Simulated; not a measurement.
System: 1T (CdI2-type) ZrS2. Method: r²SCAN0 (PAW).

Run with plane-wave cutoff 520 eV, 9×9×6 k mesh (along the axes of the cell as run), Fermi–Dirac smearing 0.01 eV, scalar-relativistic PAW data made under PBE.

Cell (measured lattice):

```
ZrS2
1.0
    3.66200     0.00000     0.00000
   -1.83100     3.17139     0.00000
    0.00000     0.00000     5.81300
Zr S
1 2
Direct
  0.00000   0.00000   0.00000
  0.33333   0.66667   0.24693
  0.66667   0.33333   0.75307
```

Problem. What does this level give for the band gap and smallest direct gap on the k points sampled?

Solution. 
- band gap = 2.54 eV
- smallest direct gap on the k points sampled = 3.28 eV

Measured, for comparison: band gap 1.7 eV (temperature not stated, no zero-point or thermal correction, fundamental, indirect, our sources range from 1.68 to 1.78; as tabulated in Rybak et al. (2022), arXiv:2210.12074).

Note: cell and atoms aren't relaxed at this level (largest force component 0.06 eV/Å, pressure 1.2 GPa).

Spin–orbit coupling is not included.

Static lattice: no zero-point or thermal effects.

The program is a code for electronic structure.
